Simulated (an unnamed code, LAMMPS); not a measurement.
Bulk modulus of fcc Al: levels of theory against measurement

Reference value: 80.8 GPa (measured, corrected for temperature and zero-point phonon effects, sources range from 77.1 to 82.0; as tabulated in Levämäki et al. (2014), arXiv:1402.3671).

```csv
level (code),value (GPa),cell (Å³/atom),error (%)
MEAM library.meam-Al (LAMMPS),81.5,16.61,+0.9
LDA (unnamed code),83.2,15.79,+3.0
PBE (unnamed code),76.9,16.48,-4.8
PBEsol (unnamed code),81.5,16.17,+0.9
r²SCAN (unnamed code),92.8,15.90,+14.9
HSE06 (unnamed code),82.6,16.23,+2.2
PBE0 (unnamed code),83.2,16.15,+3.0
```

Leaving aside MEAM library.meam-Al, which can be fitted to such values or carry a doubt: Nearest, and too close to rank with a margin of 4.6 % (twice that across the reference) picked here for doubts on the reference and the settings: PBEsol (+0.9 %), HSE06 (+2.2 %), LDA (+3.0 %), PBE0 (+3.0 %), PBE (-4.8 %). r²SCAN (+14.9 %) misses by most. Within 10 %: LDA, PBE, PBEsol, HSE06, PBE0. Of the first-principles levels, DFT without exact exchange (LDA, PBE, PBEsol) would do here.

Published values of wave-function and many-body methods: 91.5 GPa (published CCSD-SAC value, static lattice; Neufeld et al. (2022), arXiv:2204.01563).

Each level is taken at its own relaxed cell. Cutoffs and k meshes differ between the levels. The unnamed code's density-functional and Hartree–Fock values are scalar-relativistic unless marked +SOC, with PAW data made under PBE.

Empirical potentials (MEAM library.meam-Al) are fitted to chosen data, which need not cover the solid at hand: agreement can be built in, and what lay outside the fit can be far off.

Differences are worked out from the printed values.

The unnamed code is an electronic-structure program.
